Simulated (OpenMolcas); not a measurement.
# SiS (SMILES [Si-]#[S+]) at M06-2X/ANO-RCC-VDZP (DKH3)

What is the vertical ionisation energy of SiS at M06-2X/ANO-RCC-VDZP (DKH3)? 

The calculation is run with OpenMolcas 26.06.

**The experiment to reproduce.**

NIST CCCBDB quotes, for the gas: dipole moment 1.73 D.

The results are compared with them further down.

## 1. The system as given

The species is SiS (2 atoms), meant as a singlet with charge 0. As SMILES, `[Si-]#[S+]`. Geometry: the measured bond length.

Bond lengths: Si1–S2 1.929 Å.

## 2. Energy and forces at M06-2X/ANO-RCC-VDZP (DKH3)

File geom.xyz:

```xyz
2

Si     0.000000     0.000000     0.000000
S      0.000000     0.000000     1.929321
```

File job.inp:

```
* SSi Kohn-Sham DFT

&GATEWAY
 Coord=geom.xyz
 Basis=ANO-RCC-VDZP
 Group=NoSym

&SEWARD
 Relativistic=R03O02
 Expert

&SCF
 KSDFT=M062X
 PrOrbitals=0

&ALASKA
```

Started as:

```sh
$ export MOLCAS_MEM=1860
$ pymolcas job.inp > job.log
```

Log:

```text
--- Start Module: gateway ---
[...]
--- Stop Module: gateway /rc=_RC_ALL_IS_WELL_ ---
[...]
 ###    WARNING:  EXPERT option is ON!                                       ###
 ###############################################################################
               SEWARD will generate:
[...]
      Basis functions           36
[...]
--- Start Module: scf ---
[...]
       Convergence after  10 Iterations
[...]
::    Total KS-DFT energy                            -689.4033406801
[...]
      Total spin, S                                     0.0000000000
[...]
      Total electronic charge=   30.000000
      Total            charge=   -0.000000
[...]
      Dipole Moment (debye):
      Origin of the operator (angstrom)=    0.0000    0.0000    1.0289
                   X=  3.4035E-13               Y=  1.3100E-12               Z= -1.9185E+00           Total=  1.9185E+00
      Quadrupole Moment (debye*angstrom):
[...]
--- Stop Module: scf /rc=_RC_ALL_IS_WELL_ ---
[...]
--- Start Module: alaska ---
[...]
 *              Molecular gradients               *
 **************************************************
  Irreducible representation: a
 ------------------------------------------------------------------------------------------
                              X                       Y                       Z
 ------------------------------------------------------------------------------------------
  SI1              -9.40215723460360E-15    2.15341128959374E-14    5.19799976208546E-03
  S2                9.40149337253129E-15   -2.15321405797198E-14   -5.19799976211388E-03
 ------------------------------------------------------------------------------------------
--- Stop Module: alaska /rc=_RC_ALL_IS_WELL_ ---
[...]
```

Wall time 6.9 s (1 thread of Arm Neoverse V1, shared host); peak memory 0.38 GiB.

## 3. The doublet cation, same level

geom.xyz is that of step 2.

File job.inp:

```
&gateway
coord=geom.xyz
basis=ANO-RCC-VDZP
group=NoSym
&seward
relativistic=R03O02
expert
&scf
uhf
charge=1
spin=2
ksdft=M062X
prorbitals=0
&alaska
```

Started as:

```sh
$ export MOLCAS_MEM=1860
$ pymolcas job.inp > job.log
```

Log:

```text
--- Start Module: gateway ---
[...]
--- Stop Module: gateway /rc=_RC_ALL_IS_WELL_ ---
[...]
 ###    WARNING:  EXPERT option is ON!                                       ###
 ###############################################################################
               SEWARD will generate:
[...]
      Basis functions           36
[...]
--- Start Module: scf ---
[...]
       Convergence after  18 Iterations
[...]
::    Total KS-DFT energy                            -689.0175317225
[...]
      Total spin, S                                     0.5051996627
[...]
      Total electronic charge=   29.000000
      Total            charge=    1.000000
[...]
      Dipole Moment (debye):
      Origin of the operator (angstrom)=    0.0000    0.0000    1.0289
                   X=  2.4908E-13               Y=  2.6669E-12               Z= -3.8758E+00           Total=  3.8758E+00
      Center of Charge (angstrom)
[...]
--- Stop Module: scf /rc=_RC_ALL_IS_WELL_ ---
[...]
--- Start Module: alaska ---
[...]
 *              Molecular gradients               *
 **************************************************
  Irreducible representation: a
 ------------------------------------------------------------------------------------------
                              X                       Y                       Z
 ------------------------------------------------------------------------------------------
  SI1              -9.22399119451690E-15   -1.59331953792319E-14   -7.02543407391154E-02
  S2                9.22252752158394E-15    1.59359567066398E-14    7.02543407391225E-02
 ------------------------------------------------------------------------------------------
--- Stop Module: alaska /rc=_RC_ALL_IS_WELL_ ---
[...]
```

Run time: 8.7 s. Hardware: 1 thread of Arm Neoverse V1, shared host; peak memory 0.38 GiB.

## 4. Results

Level: M06-2X/ANO-RCC-VDZP (DKH3).

| quantity | value |
| --- | --- |
| singlet SiS: total energy | -689.40334 Eh |
| singlet SiS: dipole moment | 1.92 D |
| singlet SiS: HOMO energy | -9.05 eV |
| singlet SiS: LUMO energy | -1.44 eV |
| singlet SiS: HOMO–LUMO gap | 7.61 eV |
| singlet SiS: largest force on an atom | 0.267 eV/Å |
| doublet cation: total energy | -689.01753 Eh |
| doublet cation: HOMO energy (highest over α and β) | -16.11 eV |
| doublet cation: LUMO energy (lowest over α and β) | -11.81 eV |
| doublet cation: ⟨S²⟩ | 0.760 |
| vertical ionisation energy (to the doublet cation) | 10.498 eV |

What this shows: This program's gradients are faulty for this kind of reference, so any forces in the log (doublet cation) can't be trusted; the energy can. Removing an electron at fixed nuclei costs 10.50 eV (1013 kJ/mol). The largest force (singlet SiS) is 0.27 eV/Å: the shape isn't a stationary point for this species at this level. The negative HOMO energy of the first species, 9.05 eV, lies 1.45 eV below that difference. At M06-2X/ANO-RCC-VDZP: The measured dipole moment is 1.73 D (NIST CCCBDB); the computed value is 0.19 D (11 %) too high.
